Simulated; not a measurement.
# SnO2: computed property card

SnO$_{2}$:
Space group P4₂/mnm (No. 136); a = b = 4.7547 Å, c = 3.1881 Å, α = β = γ = 90.00°

```csv
atom,site,symmetry,x,y,z
Sn,2a,m.mm,0.0000,0.0000,0.0000
O,4f,m.2m,0.3061,0.3061,0.0000
```

Space group P4_2/mnm (No. 136), rutile; conventional cell a = b = 4.755 Å, c = 3.188 Å, α = β = γ = 90.00°.

Method: HSE06 (plane waves, PAW). Structure relaxed to zero pressure with the same functional. Other levels are named where they apply.

Cell and energy:

Volume per atom: 12.01 Å³
Density: 6.94 g/cm³

Electronic structure:

* **Band gap**: 2.93 eV (direct)
* **Valence-band maximum**: at Γ
* **Conduction-band minimum**: at Γ
* **Gap with spin–orbit coupling**: 2.94 eV (at the special points and the edges found without it; on a 4×4×5 k-mesh against 5×5×6 for the gap above, so the small difference need not come from spin–orbit coupling)

Mechanics:

- Bulk modulus (Birch–Murnaghan fit) = 203 GPa
- Pressure derivative B′ = 5.3

Charges:

* **Bader charges**: Sn +2.63, O -1.31 e

Measured values beside these (the calculation is for a static lattice, so differences also hold thermal and zero-point effects unless the basis says static lattice):

| quantity | measured | HSE06 | basis and source |
|---|---|---|---|
| a (Å) | 4.737 | 4.755 | room temperature; as given in Zenji Hiroi, Progress in Solid State Chemistry (2015), arXiv:1503.02262 |
| c (Å) | 3.186 | 3.188 | room temperature; as given in Zenji Hiroi, Progress in Solid State Chemistry (2015), arXiv:1503.02262 |

The cell was relaxed with HSE06 under the symmetry of its start. The hybrid was solved on a coarse mesh, the path and, where they were found, the r²SCAN edge points; its band edges are the extreme levels among these. Spin–orbit coupling is left out wherever it is not named.

Potentials: the earlier of the program's two PAW sets. The files were generated under PBE; for other functionals the program regenerates the frozen cores, and for LDA and PBEsol the local potential too.
